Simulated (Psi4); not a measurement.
# PBE/cc-pVTZ (sweep point 2) run of [C3H3]+ (SMILES c1c[cH+]1)

Aim: the polarisability of [C3H3]+. 

The calculation is run with Psi4 1.11.

1 further run of the same task is left out (set aside as unsound or not needed).

**Experimental background.**

For mass-selected c-C₃H₂D⁺ ions in a 4 K trap, infrared/millimetre-wave double resonance gives ground-state rotational constants A₀ = 30747.25030 ± 0.00085, B₀ = 25465.51589 ± 0.00040 and C₀ = 13897.86084 ± 0.00023 MHz [1]. A calculation must use the masses of this isotopologue. The constants include zero-point vibrational averaging, so their precision far exceeds what a comparison with equilibrium constants can test.

Leak-out spectroscopy in the same trap places the band origin of the symmetric C–H stretch, ν₁, at 3168.565 cm⁻¹ [1]. This is an anharmonic fundamental; a harmonic frequency should lie higher, by roughly 100 cm⁻¹.

In the ν₁ = 1 state the constants are A = 30586.58 ± 0.69, B = 25421.40 ± 0.56 and C = 13859.82 ± 0.24 MHz, from a fit with the distortion constants held at their ground-state values [1]. They lie below the ground-state constants by 160.67, 44.12 and 38.04 MHz respectively, and these differences can be compared with calculated vibration–rotation corrections for ν₁.

Sources

[1] "High-resolution rovibrational and rotational spectroscopy of the singly deuterated cyclopropenyl cation, c-C3H2D+" (2023, doi:10.1039/d3fd00068k)

This is context; the session makes no direct comparison.

## Step 1: The molecule

[C3H3]+ has 6 atoms, charge +1, and is taken as a singlet. SMILES: `c1c[cH+]1`. The coordinates come from a GFN2-xTB relaxation.

Bond lengths: C1–C2 1.378 Å, C1–C3 1.378 Å, C2–C3 1.378 Å, C1–H4 1.073 Å, C2–H5 1.073 Å, C3–H6 1.074 Å. Angles: C1–C2–C3 60.0°, C2–C1–C3 60.0°, C1–C3–C2 60.0°, C1–C2–H5 150.2°, C3–C2–H5 149.8°, C2–C1–H4 149.9°, C3–C1–H4 150.0°, C1–C3–H6 149.9°, C2–C3–H6 150.1°.

## Step 2: The polarisability at PBE/cc-pVTZ (sweep point 2)

c3h3.py

```python
import psi4

psi4.set_memory(1600000000)
psi4.set_num_threads(1)
psi4.core.set_output_file('run.log', False)

geom = psi4.geometry("""
1 1
C     -1.37177109    -0.16977300    -0.59184332
C      1.15250617     0.39769286    -0.87959192
C      0.21839565    -0.22826002     1.46890301
H     -3.22287121    -0.39491497    -1.39042269
H      2.71281524     0.93507428    -2.05931015
H      0.51092525    -0.53983806     3.45224617
units bohr
symmetry c1
""")

psi4.set_options({
    'puream': True,
    'scf_type': 'pk',
    'dft_radial_points': 99,
    'dft_spherical_points': 590,
})

e_tot = psi4.properties('pbe/cc-pVTZ', properties=['dipole_polarizabilities'])
print(f'pbe/cc-pVTZ energy: {e_tot:.10f} Eh')
```

Run with:

```
$ python c3h3.py
```

run.log:

```text
[...]
  Running in c1 symmetry.
[...]
  Nuclear repulsion =   58.886585008391030
[...]
  Multiplicity = 1
[...]
  Nalpha       = 10
  Nbeta        = 10
[...]
    Number of basis functions: 132
[...]
   @RKS iter   1:  -115.43597206768665    1.19352e-01   4.59143e-03 ADIIS/DIIS
[...]
   @RKS iter   7:  -115.61178152266224   -4.44283e-07   4.31420e-07 DIIS
[...]
    Orbital Energies [Eh]
    ---------------------
    Doubly Occupied:
       1A    -10.227921     2A    -10.227235     3A    -10.227212
       4A     -1.136015     5A     -0.802450     6A     -0.802359
       7A     -0.748455     8A     -0.630270     9A     -0.594877
      10A     -0.594568
[...]
  @RKS Final Energy:  -115.61178152266224
   => Energetics <=
    Nuclear Repulsion Energy =             58.8865850083910303
    One-Electron Energy =                -264.9352704639187550
    Two-Electron Energy =                 107.3033240803498813
    DFT Exchange-Correlation Energy =     -16.8664201474843942
    Empirical Dispersion Energy =           0.0000000000000000
    VV10 Nonlocal Energy =                  0.0000000000000000
    Total Energy =                       -115.6117815226622412
[...]
 Multipole Moments:
 ------------------------------------------------------------------------------------
     Multipole            Electronic (a.u.)      Nuclear  (a.u.)        Total (a.u.)
 ------------------------------------------------------------------------------------
 L = 1.  Multiply by 2.5417464519 to convert [e a0] to [Debye]
 Dipole X            :         -0.0004103            0.0007956            0.0003853
 Dipole Y            :         -0.0002301            0.0003027            0.0000726
 Dipole Z            :         -0.0012744            0.0023091            0.0010348
 Magnitude           :                                                    0.0011065
[...]
```

Standard output:

```text
pbe/cc-pVTZ energy: -115.6117815227 Eh
```

Run time: 69 s. Hardware: 1 thread of Intel Xeon Platinum 8375C at 2.90GHz (Ice Lake), shared host; peak memory 0.94 GiB.

## Step 3: Results

At PBE/cc-pVTZ (sweep point 2):

| quantity | value |
| --- | --- |
| total energy | -115.61178 Eh |
| HOMO energy | -16.18 eV |
| LUMO energy | -9.20 eV |
| HOMO–LUMO gap | 6.98 eV |
| mean static polarisability | 23.1 bohr³ |
